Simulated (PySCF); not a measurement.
# Nitrogen trifluoride (NF₃): NMR shifts at several levels of theory, part 1 of 2

Aim: compute the NMR shifts of Nitrogen trifluoride (NF₃) (`FN(F)F`) at several levels, and see how far they spread and what each costs.

Programs: PySCF 2.14.0, with density-fitted response routines of our own. Each step states its level of theory. These are calculated values for one molecule in the gas phase, unless marked as measured. Atoms count from 0, in the outputs and in this text.

**The experiment to reproduce.**

From M. E. Harding, PhD thesis, Mainz 2008 (Harding, Lenhart, Auer, Gauss, JCP 2008, 128, 244111), for the gas: ¹⁹F shielding of F0, F2, F3 49.9 ppm.

The runs below are set against these values where they give the same quantity.

### 1 The molecule as given

4 atoms, charge 0, multiplicity 1; geometry from: GFN2-xTB. The atoms were then displaced at random by about 0.01 Å, so the start is not that level's minimum.

Bonds of the start (Å): F0–N1 1.33, N1–F2 1.37, N1–F3 1.39.

### 2 Relaxing the molecule at PBE0-D3(BJ)/def2-SVP

What the job is given:

```
{"job": {"xc": "PBE0", "basis": "def2-SVP", "d3": "d3bj", "grid": 1, "shake": 0.01, "kind": "geom"}, "charge": 0, "multiplicity": 1}
F     -0.518390     1.079550    -0.149290
N     -0.004400    -0.002390     0.425450
F     -0.702660    -1.022760    -0.158600
F      1.263440    -0.079770    -0.150570
```

Launch:

```sh
$ OMP_NUM_THREADS=1 python probes_run.py task.json out
```

One launch serves the whole session: the jobs run in the order shown.

Log:

```text
step   0  E = -353.46136419  max force = 0.023311
step   1  E = -353.46192802  max force = 0.019117
step   2  E = -353.46296176  max force = 0.006141
step   3  E = -353.46304673  max force = 0.002572
step   4  E = -353.46308499  max force = 0.001024
step   5  E = -353.46309368  max force = 0.000365
optimisation converged
```

It took 4.3 s on 1 thread of Arm Neoverse V2, shared host; peak memory 0.27 GiB.

Along the way:

```
step  energy from step 0 (eV)  largest force component (eV/Å)
   0                   0.0000                          1.1987
   1                  -0.0153                          0.9830
   2                  -0.0435                          0.3158
   3                  -0.0458                          0.1323
   4                  -0.0468                          0.0527
   5                  -0.0471                          0.0188
```

Close pairs (by a distance rule), those that changed most:

```
 bond  before (Å)  after (Å)  change (Å)
N1–F3       1.395      1.352      -0.043
F0–N1       1.329      1.352      +0.024
N1–F2       1.367      1.352      -0.016
```

The end geometry stands in the next job.

```
                         at the end point                  value
  point group (found at 0.08 Å tolerance)                    C3v
rotational constants (GHz, main isotopes)  10.968, 10.954, 5.985
                        dipole moment (D)                   0.06
```

### 3 Shielding tensors: HF/pcSseg-2

What the job is given:

```
{"job": {"kind": "nmr", "xc": "HF", "basis": "pcSseg-2", "pop": false}, "charge": 0, "multiplicity": 1}
F     -0.551377     1.072762    -0.165755
N      0.007593    -0.003079     0.432855
F     -0.644403    -1.033105    -0.151295
F      1.226177    -0.061947    -0.148815
```

Method: GIAO HF/pcSseg-2 NMR shielding, non-relativistic, gas phase.

Log:

```text
final grid: 45808 points
cycle   1  E = -352.4382859049  dE =  5.924e-01  |g| = 1.133e+00  |ddm| = 1.488e+00
cycle   2  E = -352.5609914699  dE = -1.227e-01  |g| = 9.215e-01  |ddm| = 8.106e-01
cycle   3  E = -352.6839647385  dE = -1.230e-01  |g| = 8.522e-02  |ddm| = 2.904e-01
cycle   4  E = -352.6869395607  dE = -2.975e-03  |g| = 3.915e-02  |ddm| = 8.209e-02
cycle   5  E = -352.6877386097  dE = -7.990e-04  |g| = 1.144e-02  |ddm| = 5.093e-02
cycle   6  E = -352.6878446162  dE = -1.060e-04  |g| = 2.132e-03  |ddm| = 2.499e-02
cycle   7  E = -352.6878472590  dE = -2.643e-06  |g| = 4.864e-04  |ddm| = 3.897e-03
cycle   8  E = -352.6878474405  dE = -1.815e-07  |g| = 1.732e-04  |ddm| = 9.674e-04
cycle   9  E = -352.6878474601  dE = -1.957e-08  |g| = 4.876e-05  |ddm| = 2.383e-04
cycle  10  E = -352.6878474612  dE = -1.097e-09  |g| = 2.170e-05  |ddm| = 5.028e-05
cycle  11  E = -352.6878474613  dE = -1.051e-10  |g| = 7.815e-06  |ddm| = 1.456e-05
converged SCF energy = -352.6878474613

GIAO shielding tensors (ppm)
atom      isotropic    diamagn.    paramagn.     s11        s22        s33       span
  0 F      132.455     469.018    -336.563    -94.631    125.181    366.814    461.445
  1 N      -92.377     290.254    -382.631   -132.052   -131.598    -13.480    118.572
  2 F      132.651     469.003    -336.352    -94.198    125.531    366.621    460.819
  3 F      132.828     468.983    -336.155    -93.826    125.804    366.506    460.331
```

It took 1.9 s on 1 thread of Arm Neoverse V2, shared host; peak memory 0.58 GiB.

Shifts follow as δ = σ(reference) − σ, with reference shieldings (ppm) from runs at the same level and on the same kind of geometry: ¹⁹F CFCl3 245.3, ¹⁵N NH3 260.7. The references are single molecules in the gas phase, so shifts against H2O, NH3, PH3, H3PO4 or CFCl3 are not on the usual liquid scales and can be off by tens of ppm. Atoms listed in one row are averaged.

```
     atoms             environment  σ (ppm)  δ (ppm)  measured
F0, F2, F3    fluorine bonded to N    132.6    112.6  49.9 (σ)
        N1  nitrogen bonded to 3 F    -92.4    353.1         –
```

Sources of the measured values: gas, 300 K; M. E. Harding, PhD thesis, Mainz 2008 (Harding, Lenhart, Auer, Gauss, JCP 2008, 128, 244111). (σ) marks an absolute shielding.

### 4 Shielding tensors: LDA/pcSseg-2

What the job is given:

```
{"job": {"kind": "nmr", "xc": "LDA", "basis": "pcSseg-2", "pop": false}, "charge": 0, "multiplicity": 1}
F     -0.551377     1.072762    -0.165755
N      0.007593    -0.003079     0.432855
F     -0.644403    -1.033105    -0.151295
F      1.226177    -0.061947    -0.148815
```

With the program's defaults for keys left out, this is: GIAO LDA/pcSseg-2 NMR shielding, non-relativistic, gas phase.

Log:

```text
coarse grid: 4320 points
cycle   1  E = -351.7859229609  dE =  7.003e-01  |g| = 1.040e+00  |ddm| = 1.526e+00
cycle   2  E = -350.7972481998  dE =  9.887e-01  |g| = 2.779e+00  |ddm| = 1.238e+00
cycle   3  E = -351.9586558729  dE = -1.161e+00  |g| = 7.703e-02  |ddm| = 9.170e-01
cycle   4  E = -351.9592701639  dE = -6.143e-04  |g| = 4.419e-02  |ddm| = 6.206e-02
cycle   5  E = -351.9595352265  dE = -2.651e-04  |g| = 8.842e-03  |ddm| = 1.725e-02
cycle   6  E = -351.9595478269  dE = -1.260e-05  |g| = 3.143e-03  |ddm| = 7.737e-03
cycle   7  E = -351.9595487439  dE = -9.171e-07  |g| = 1.961e-03  |ddm| = 2.041e-03
final grid: 45808 points
cycle   8  E = -351.9482217993  dE = -1.674e-05  |g| = 6.654e-03  |ddm| = 1.268e-02
cycle   9  E = -351.9481853170  dE =  3.648e-05  |g| = 1.666e-02  |ddm| = 9.658e-03
cycle  10  E = -351.9482287194  dE = -4.340e-05  |g| = 6.117e-04  |ddm| = 6.856e-03
cycle  11  E = -351.9482287461  dE = -2.668e-08  |g| = 3.764e-04  |ddm| = 4.749e-04
cycle  12  E = -351.9482287687  dE = -2.259e-08  |g| = 8.144e-05  |ddm| = 1.861e-04
cycle  13  E = -351.9482287695  dE = -8.676e-10  |g| = 1.506e-05  |ddm| = 4.079e-05
converged SCF energy = -351.9482287695

GIAO shielding tensors (ppm)
atom      isotropic    diamagn.    paramagn.     s11        s22        s33       span
  0 F       28.896     470.837    -441.941   -185.487      9.955    262.220    447.706
  1 N     -165.085     292.429    -457.513   -197.129   -196.706   -101.418     95.711
  2 F       29.084     470.820    -441.737   -184.972     10.304    261.919    446.891
  3 F       29.304     470.798    -441.494   -184.507     10.729    261.690    446.197
```

Run time: 4.4 s. Hardware: 1 thread of Arm Neoverse V2, shared host; peak memory 0.53 GiB.

Key values: δ F0 109.1, N1 431.8 ppm (means over like atoms).

### 5 NMR shieldings: PBE/pcSseg-2

What the job is given:

```
{"job": {"kind": "nmr", "xc": "PBE", "basis": "pcSseg-2", "pop": false}, "charge": 0, "multiplicity": 1}
F     -0.551377     1.072762    -0.165755
N      0.007593    -0.003079     0.432855
F     -0.644403    -1.033105    -0.151295
F      1.226177    -0.061947    -0.148815
```

With the program's defaults for keys left out, this is: GIAO PBE/pcSseg-2 NMR shielding, non-relativistic, gas phase.

Log:

```text
coarse grid: 4320 points
cycle   1  E = -353.7517056939  dE =  7.046e-01  |g| = 1.067e+00  |ddm| = 1.486e+00
cycle   2  E = -352.7451088201  dE =  1.007e+00  |g| = 2.804e+00  |ddm| = 1.245e+00
cycle   3  E = -353.9322066932  dE = -1.187e+00  |g| = 7.239e-02  |ddm| = 9.310e-01
cycle   4  E = -353.9327103605  dE = -5.037e-04  |g| = 3.816e-02  |ddm| = 6.788e-02
cycle   5  E = -353.9329434028  dE = -2.330e-04  |g| = 4.810e-03  |ddm| = 1.949e-02
cycle   6  E = -353.9329446583  dE = -1.255e-06  |g| = 4.022e-03  |ddm| = 4.456e-03
cycle   7  E = -353.9329469922  dE = -2.334e-06  |g| = 1.141e-03  |ddm| = 2.084e-03
final grid: 45808 points
cycle   8  E = -353.9273987304  dE = -4.546e-05  |g| = 4.918e-03  |ddm| = 1.950e-02
cycle   9  E = -353.9273810190  dE =  1.771e-05  |g| = 1.149e-02  |ddm| = 7.116e-03
cycle  10  E = -353.9274026415  dE = -2.162e-05  |g| = 9.257e-04  |ddm| = 4.894e-03
cycle  11  E = -353.9274027502  dE = -1.087e-07  |g| = 2.276e-04  |ddm| = 6.803e-04
cycle  12  E = -353.9274027556  dE = -5.420e-09  |g| = 1.585e-04  |ddm| = 1.853e-04
cycle  13  E = -353.9274027594  dE = -3.788e-09  |g| = 9.106e-06  |ddm| = 6.470e-05
cycle  14  E = -353.9274027594  dE = -1.035e-11  |g| = 1.698e-06  |ddm| = 4.577e-06
converged SCF energy = -353.9274027594

GIAO shielding tensors (ppm)
atom      isotropic    diamagn.    paramagn.     s11        s22        s33       span
  0 F       36.986     471.276    -434.290   -173.420     11.751    272.627    446.047
  1 N     -156.225     292.236    -448.461   -186.088   -185.692    -96.895     89.193
  2 F       37.173     471.257    -434.084   -172.916     12.100    272.335    445.251
  3 F       37.387     471.234    -433.846   -172.469     12.513    272.117    444.586
```

Run time: 5.7 s. Hardware: 1 thread of Arm Neoverse V2, shared host; peak memory 0.57 GiB.

This run: δ F0 105.7, N1 417.3 ppm (means over like atoms).

### 6 NMR shieldings: BLYP/pcSseg-2

What the job is given:

```
{"job": {"kind": "nmr", "xc": "BLYP", "basis": "pcSseg-2", "pop": false}, "charge": 0, "multiplicity": 1}
F     -0.551377     1.072762    -0.165755
N      0.007593    -0.003079     0.432855
F     -0.644403    -1.033105    -0.151295
F      1.226177    -0.061947    -0.148815
```

With the program's defaults for keys left out, this is: GIAO BLYP/pcSseg-2 NMR shielding, non-relativistic, gas phase.

Log:

```text
coarse grid: 4320 points
cycle   1  E = -354.0460791410  dE =  7.143e-01  |g| = 1.120e+00  |ddm| = 1.502e+00
cycle   2  E = -352.9029618359  dE =  1.143e+00  |g| = 2.988e+00  |ddm| = 1.315e+00
cycle   3  E = -354.2425896616  dE = -1.340e+00  |g| = 7.889e-02  |ddm| = 9.885e-01
cycle   4  E = -354.2431431715  dE = -5.535e-04  |g| = 4.070e-02  |ddm| = 7.946e-02
cycle   5  E = -354.2434344466  dE = -2.913e-04  |g| = 4.149e-03  |ddm| = 2.855e-02
cycle   6  E = -354.2434332763  dE =  1.170e-06  |g| = 4.916e-03  |ddm| = 3.738e-03
cycle   7  E = -354.2434369246  dE = -3.648e-06  |g| = 7.458e-04  |ddm| = 2.236e-03
final grid: 45808 points
cycle   8  E = -354.2332560405  dE = -2.719e-05  |g| = 2.105e-03  |ddm| = 1.531e-02
cycle   9  E = -354.2332542431  dE =  1.797e-06  |g| = 3.885e-03  |ddm| = 2.356e-03
cycle  10  E = -354.2332564625  dE = -2.219e-06  |g| = 8.269e-04  |ddm| = 1.955e-03
cycle  11  E = -354.2332565622  dE = -9.968e-08  |g| = 1.010e-04  |ddm| = 3.570e-04
cycle  12  E = -354.2332565637  dE = -1.536e-09  |g| = 3.118e-05  |ddm| = 8.145e-05
cycle  13  E = -354.2332565638  dE = -8.822e-11  |g| = 2.495e-05  |ddm| = 2.553e-05
converged SCF energy = -354.2332565638

GIAO shielding tensors (ppm)
atom      isotropic    diamagn.    paramagn.     s11        s22        s33       span
  0 F       29.319     471.846    -442.527   -186.701      0.907    273.749    460.450
  1 N     -168.608     290.970    -459.578   -199.717   -199.310   -106.797     92.920
  2 F       29.511     471.826    -442.315   -186.197      1.276    273.454    459.650
  3 F       29.724     471.804    -442.080   -185.741      1.678    273.234    458.975
```

Wall time 5.4 s (1 thread of Arm Neoverse V2, shared host); peak memory 0.57 GiB.

This run: δ F0 113.6, N1 426.2 ppm (means over like atoms).

### 7 NMR shieldings: BP86/pcSseg-2

What the job is given:

```
{"job": {"kind": "nmr", "xc": "BP86", "basis": "pcSseg-2", "pop": false}, "charge": 0, "multiplicity": 1}
F     -0.551377     1.072762    -0.165755
N      0.007593    -0.003079     0.432855
F     -0.644403    -1.033105    -0.151295
F      1.226177    -0.061947    -0.148815
```

Level: GIAO BP86/pcSseg-2 NMR shielding, non-relativistic, gas phase.

Log:

```text
coarse grid: 4320 points
cycle   1  E = -354.0813570947  dE =  7.091e-01  |g| = 1.084e+00  |ddm| = 1.474e+00
cycle   2  E = -353.0486513274  dE =  1.033e+00  |g| = 2.840e+00  |ddm| = 1.254e+00
cycle   3  E = -354.2673874494  dE = -1.219e+00  |g| = 7.258e-02  |ddm| = 9.329e-01
cycle   4  E = -354.2678964374  dE = -5.090e-04  |g| = 3.765e-02  |ddm| = 6.795e-02
cycle   5  E = -354.2681327918  dE = -2.364e-04  |g| = 4.015e-03  |ddm| = 2.024e-02
cycle   6  E = -354.2681322299  dE =  5.618e-07  |g| = 4.459e-03  |ddm| = 3.604e-03
cycle   7  E = -354.2681352705  dE = -3.041e-06  |g| = 6.249e-04  |ddm| = 2.023e-03
final grid: 45808 points
cycle   8  E = -354.2590610980  dE = -2.867e-05  |g| = 7.500e-03  |ddm| = 1.678e-02
cycle   9  E = -354.2590299089  dE =  3.119e-05  |g| = 1.621e-02  |ddm| = 7.738e-03
cycle  10  E = -354.2590680122  dE = -3.810e-05  |g| = 1.532e-03  |ddm| = 5.892e-03
cycle  11  E = -354.2590685071  dE = -4.948e-07  |g| = 1.900e-04  |ddm| = 9.505e-04
cycle  12  E = -354.2590685116  dE = -4.553e-09  |g| = 9.661e-05  |ddm| = 1.318e-04
cycle  13  E = -354.2590685130  dE = -1.403e-09  |g| = 1.799e-05  |ddm| = 4.727e-05
cycle  14  E = -354.2590685131  dE = -5.133e-11  |g| = 9.944e-07  |ddm| = 7.785e-06
converged SCF energy = -354.2590685131

GIAO shielding tensors (ppm)
atom      isotropic    diamagn.    paramagn.     s11        s22        s33       span
  0 F       37.797     470.949    -433.152   -173.084     12.881    273.596    446.680
  1 N     -156.747     292.964    -449.711   -186.759   -186.363    -97.121     89.638
  2 F       37.981     470.932    -432.951   -172.587     13.227    273.303    445.891
  3 F       38.195     470.910    -432.715   -172.139     13.637    273.087    445.225
```

Run time: 5.7 s. Hardware: 1 thread of Arm Neoverse V2, shared host; peak memory 0.57 GiB.

This run: δ F0 106.0, N1 416.0 ppm (means over like atoms).

### 8 Nuclear shieldings: OPBE/pcSseg-2

What the job is given:

```
{"job": {"kind": "nmr", "xc": "OPBE", "basis": "pcSseg-2", "pop": false}, "charge": 0, "multiplicity": 1}
F     -0.551377     1.072762    -0.165755
N      0.007593    -0.003079     0.432855
F     -0.644403    -1.033105    -0.151295
F      1.226177    -0.061947    -0.148815
```

Level: GIAO OPBE/pcSseg-2 NMR shielding, non-relativistic, gas phase.

Log:

```text
coarse grid: 4320 points
cycle   1  E = -353.8946744401  dE =  7.017e-01  |g| = 1.081e+00  |ddm| = 1.434e+00
cycle   2  E = -352.9592929665  dE =  9.354e-01  |g| = 2.697e+00  |ddm| = 1.202e+00
cycle   3  E = -354.0800846175  dE = -1.121e+00  |g| = 6.928e-02  |ddm| = 9.050e-01
cycle   4  E = -354.0805461710  dE = -4.616e-04  |g| = 3.538e-02  |ddm| = 8.104e-02
cycle   5  E = -354.0807802791  dE = -2.341e-04  |g| = 3.918e-03  |ddm| = 2.723e-02
cycle   6  E = -354.0807798850  dE =  3.941e-07  |g| = 4.230e-03  |ddm| = 4.008e-03
cycle   7  E = -354.0807824723  dE = -2.587e-06  |g| = 1.304e-03  |ddm| = 2.247e-03
final grid: 45808 points
cycle   8  E = -354.0756101473  dE = -1.366e-04  |g| = 2.608e-02  |ddm| = 3.732e-02
cycle   9  E = -354.0753995019  dE =  2.106e-04  |g| = 4.555e-02  |ddm| = 2.543e-02
cycle  10  E = -354.0756825548  dE = -2.831e-04  |g| = 8.614e-03  |ddm| = 1.756e-02
cycle  11  E = -354.0756963392  dE = -1.378e-05  |g| = 4.547e-04  |ddm| = 4.946e-03
cycle  12  E = -354.0756963589  dE = -1.974e-08  |g| = 2.543e-04  |ddm| = 2.731e-04
cycle  13  E = -354.0756963686  dE = -9.724e-09  |g| = 7.484e-05  |ddm| = 1.444e-04
cycle  14  E = -354.0756963695  dE = -8.645e-10  |g| = 4.749e-06  |ddm| = 3.446e-05
converged SCF energy = -354.0756963695

GIAO shielding tensors (ppm)
atom      isotropic    diamagn.    paramagn.     s11        s22        s33       span
  0 F       58.626     471.525    -412.899   -139.845     35.313    280.410    420.255
  1 N     -133.524     294.090    -427.614   -161.349   -160.982    -78.241     83.107
  2 F       58.801     471.504    -412.703   -139.352     35.629    280.127    419.479
  3 F       59.005     471.476    -412.471   -138.943     36.039    279.919    418.862
```

Wall time 5.6 s (1 thread of Arm Neoverse V2, shared host); peak memory 0.57 GiB.

Key values: δ F0 96.3, N1 396.3 ppm (means over like atoms).

### 9 NMR shieldings: KT2/pcSseg-2

What the job is given:

```
{"job": {"kind": "nmr", "xc": "KT2", "basis": "pcSseg-2", "pop": false}, "charge": 0, "multiplicity": 1}
F     -0.551377     1.072762    -0.165755
N      0.007593    -0.003079     0.432855
F     -0.644403    -1.033105    -0.151295
F      1.226177    -0.061947    -0.148815
```

With the program's defaults for keys left out, this is: GIAO KT2/pcSseg-2 NMR shielding, non-relativistic, gas phase.

Log:

```text
coarse grid: 4320 points
cycle   1  E = -358.6810839803  dE =  7.563e-01  |g| = 1.253e+00  |ddm| = 1.467e+00
cycle   2  E = -357.4438906542  dE =  1.237e+00  |g| = 3.090e+00  |ddm| = 1.407e+00
cycle   3  E = -358.9272315172  dE = -1.483e+00  |g| = 9.700e-02  |ddm| = 1.059e+00
cycle   4  E = -358.9279123639  dE = -6.808e-04  |g| = 5.814e-02  |ddm| = 1.215e-01
cycle   5  E = -358.9285635907  dE = -6.512e-04  |g| = 9.336e-03  |ddm| = 4.934e-02
cycle   6  E = -358.9285750747  dE = -1.148e-05  |g| = 3.026e-03  |ddm| = 5.006e-03
cycle   7  E = -358.9285748464  dE =  2.283e-07  |g| = 3.213e-03  |ddm| = 2.622e-03
cycle   8  E = -358.9285764914  dE = -1.645e-06  |g| = 7.514e-05  |ddm| = 1.399e-03
final grid: 45808 points
cycle   9  E = -358.9196187499  dE = -9.429e-05  |g| = 4.329e-02  |ddm| = 5.646e-02
cycle  10  E = -358.9184728423  dE =  1.146e-03  |g| = 9.550e-02  |ddm| = 4.820e-02
cycle  11  E = -358.9198867252  dE = -1.414e-03  |g| = 4.674e-03  |ddm| = 3.560e-02
cycle  12  E = -358.9198907841  dE = -4.059e-06  |g| = 4.380e-04  |ddm| = 3.282e-03
cycle  13  E = -358.9198908127  dE = -2.852e-08  |g| = 5.482e-05  |ddm| = 2.794e-04
cycle  14  E = -358.9198908128  dE = -1.212e-10  |g| = 4.539e-05  |ddm| = 4.047e-05
cycle  15  E = -358.9198908131  dE = -3.276e-10  |g| = 5.945e-06  |ddm| = 2.170e-05
converged SCF energy = -358.9198908131

GIAO shielding tensors (ppm)
atom      isotropic    diamagn.    paramagn.     s11        s22        s33       span
  0 F       44.493     471.652    -427.159   -161.127     12.386    282.219    443.347
  1 N     -138.873     292.445    -431.318   -166.786   -166.438    -83.396     83.390
  2 F       44.670     471.635    -426.964   -160.651     12.723    281.938    442.588
  3 F       44.880     471.613    -426.733   -160.221     13.121    281.740    441.962
```

Wall time 5.8 s (1 thread of Arm Neoverse V2, shared host); peak memory 0.57 GiB.

In short: δ F0 91.7, N1 399.0 ppm (means over like atoms).

### 10 Nuclear shieldings: KT3/pcSseg-2

What the job is given:

```
{"job": {"kind": "nmr", "xc": "KT3", "basis": "pcSseg-2", "pop": false}, "charge": 0, "multiplicity": 1}
F     -0.551377     1.072762    -0.165755
N      0.007593    -0.003079     0.432855
F     -0.644403    -1.033105    -0.151295
F      1.226177    -0.061947    -0.148815
```

Level: GIAO KT3/pcSseg-2 NMR shielding, non-relativistic, gas phase.

Log:

```text
coarse grid: 4320 points
cycle   1  E = -358.2694744046  dE =  7.491e-01  |g| = 1.254e+00  |ddm| = 1.448e+00
cycle   2  E = -357.0476476324  dE =  1.222e+00  |g| = 3.070e+00  |ddm| = 1.392e+00
cycle   3  E = -358.5142474707  dE = -1.467e+00  |g| = 1.031e-01  |ddm| = 1.057e+00
cycle   4  E = -358.5150548599  dE = -8.074e-04  |g| = 6.244e-02  |ddm| = 1.412e-01
cycle   5  E = -358.5158177021  dE = -7.628e-04  |g| = 9.642e-03  |ddm| = 5.701e-02
cycle   6  E = -358.5158304715  dE = -1.277e-05  |g| = 2.864e-03  |ddm| = 5.319e-03
cycle   7  E = -358.5158301513  dE =  3.202e-07  |g| = 3.145e-03  |ddm| = 2.578e-03
final grid: 45808 points
cycle   8  E = -358.5077072011  dE = -1.354e-04  |g| = 4.223e-02  |ddm| = 5.648e-02
cycle   9  E = -358.5067553414  dE =  9.519e-04  |g| = 8.854e-02  |ddm| = 4.501e-02
cycle  10  E = -358.5079471354  dE = -1.192e-03  |g| = 7.149e-03  |ddm| = 3.348e-02
cycle  11  E = -358.5079568442  dE = -9.709e-06  |g| = 5.467e-04  |ddm| = 5.126e-03
cycle  12  E = -358.5079568462  dE = -2.022e-09  |g| = 5.186e-04  |ddm| = 4.292e-04
cycle  13  E = -358.5079568901  dE = -4.390e-08  |g| = 3.026e-05  |ddm| = 2.365e-04
cycle  14  E = -358.5079568902  dE = -1.456e-10  |g| = 5.180e-06  |ddm| = 1.614e-05
converged SCF energy = -358.5079568902

GIAO shielding tensors (ppm)
atom      isotropic    diamagn.    paramagn.     s11        s22        s33       span
  0 F       50.741     472.454    -421.713   -152.055     17.594    286.684    438.739
  1 N     -137.180     292.153    -429.333   -164.907   -164.559    -82.076     82.831
  2 F       50.921     472.433    -421.512   -151.571     17.929    286.405    437.976
  3 F       51.125     472.408    -421.283   -151.158     18.324    286.208    437.366
```

Run time: 5.7 s. Hardware: 1 thread of Arm Neoverse V2, shared host; peak memory 0.57 GiB.

Key values: δ F0 96.0, N1 395.9 ppm (means over like atoms).

(Continued in part 2 of 2.)
